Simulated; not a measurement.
We consider hcp Zn, described by PBE-D3(BJ) (PAW).

Settings: plane-wave cutoff 520 eV, 24×24×12 k mesh (along the axes of the cell as run), Fermi–Dirac smearing 0.05 eV, scalar-relativistic PAW data made under PBE.

Cell (relaxed at this level):

```cif
data_Zn2
_chemical_formula_sum 'Zn2'
_space_group_name_H-M_alt 'P63/mmc'
_space_group_IT_number 194
_space_group_name_Hall '-P 6c 2c'
_cell_length_a 2.60837
_cell_length_b 2.60837
_cell_length_c 4.85420
_cell_angle_alpha 90.000
_cell_angle_beta 90.000
_cell_angle_gamma 120.000
loop_
_atom_site_label
_atom_site_type_symbol
_atom_site_symmetry_multiplicity
_atom_site_Wyckoff_symbol
_atom_site_fract_x
_atom_site_fract_y
_atom_site_fract_z
_atom_site_occupancy
Zn1 Zn 2 c 0.33333 0.66667 0.25000 1
```

Q: Give the computed bulk modulus.

A: 
- bulk modulus: 73.9 GPa

The run finds no gap.

Measured, for comparison: bulk modulus 69.7 GPa (zero-point energy and finite temperature contributions removed, our sources range from 64.7 to 69.7; as tabulated in doi:10.1021/acs.jctc.3c00612). Computed (rounded) less measured: bulk modulus +6 % (+6 % to +14 % over the range).

Note: the bulk modulus comes from a fit of energies at five volumes, at which shape and atoms were relaxed. It is uncertain by several GPa: a fit of the pressures at the same volumes gives 70.3 GPa, and both fits give a negative pressure derivative of the bulk modulus, a sign that a smooth equation of state describes these points poorly. The difference from the measured 69.7 GPa is therefore not resolved.

Computed values are for the static lattice.

The result took about 7 core-minutes (a rough figure).
